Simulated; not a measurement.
GaAs (zinc blende, space group No. 216), the unnamed program at the LDA level (PAW), all energies at zero smearing, with the estimated change up to a 700 eV cutoff added, with one set of potentials and settings (totals compare only within such a set). Cell of 2 atoms (1 Ga, 1 As): -8481.307 eV.

| element | reference phase | E (eV/atom) |
|---|---|---|
| Ga | Cmce, 4 atoms in the cell | -3706.9858 |
| As | R-3m, 2 atoms in the cell | -4773.6775 |

Formation energy per atom, worked out: (-8481.307 − 1×(-3706.9858) − 1×(-4773.6775))/2 = -0.322 eV/atom (-31 kJ per mol of atoms), at 0 K, without zero-point energy or fitted corrections.

Measured, for comparison: ΔH_f (eV/atom) -0.37 [room temperature; 298 K; as given in Yubo Zhang, Daniil A. Kitchaev, Julia Yang et al., npj Computational Materials (2018), doi:10.1038/s41524-018-0065-z] against -0.32. The calculation is for a static lattice.

Space group F-43m (zinc blende). The LDA relaxation kept the symmetry of its start. The references are the lowest solids computed at this level, not always the standard phases.

Potentials: the earlier of the program's two PAW sets. The files were generated under PBE; for other functionals the program regenerates the frozen cores, and for LDA and PBEsol the local potential too.
